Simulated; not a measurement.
We consider bcc Ba, described by PBEsol-D3(BJ) (plane waves, PAW).

Numerical settings: plane-wave cutoff 520 eV, 16×16×16 k mesh, Fermi–Dirac smearing 0.05 eV, scalar-relativistic PAW data made under PBE.

A third-order Birch–Murnaghan fit to the energies gives V0 = 53.009 Å³/atom, B0 = 9.7 GPa, B′ = 2.4.

```
V (Å³/atom)  P (GPa)
-----------  -------
49.898           ___
50.960         0.401
52.021         0.187
53.083        -0.014
54.145           ___
55.206           ___
56.268        -0.538
```

Question: Estimate the withheld pressures from this fit; the answers are the runs' own values.

Answer: 
- 49.898, P (GPa): 0.630
- 54.145, P (GPa): -0.201
- 55.206, P (GPa): -0.375

The formula P = (3/2) B0 (x^(7/3) − x^(5/3)) [1 + (3/4)(B′ − 4)(x^(2/3) − 1)] with x = V0/V meets the computed pressures within 0.01 GPa when these rounded values are put in.

Measured, for comparison: bulk modulus 9.3 GPa (corrected for temperature and zero-point phonon effects, sources range from 9.3 to 10.6; as tabulated in Levämäki et al. (2014), arXiv:1402.3671); equilibrium volume per atom 62.31 Å³/atom (low-temperature or extrapolated to 0 K; zero-point anharmonic expansion removed; as tabulated in Csonka et al. (2009), arXiv:0903.4037). Computed less measured: bulk modulus +4.3 % (inside the range of the sources held), equilibrium volume per atom -14.9 %.

Spin–orbit coupling is not included.

Static lattice: no zero-point or thermal effects.

It cost about 80 core-seconds (a rough figure) of CPU time.
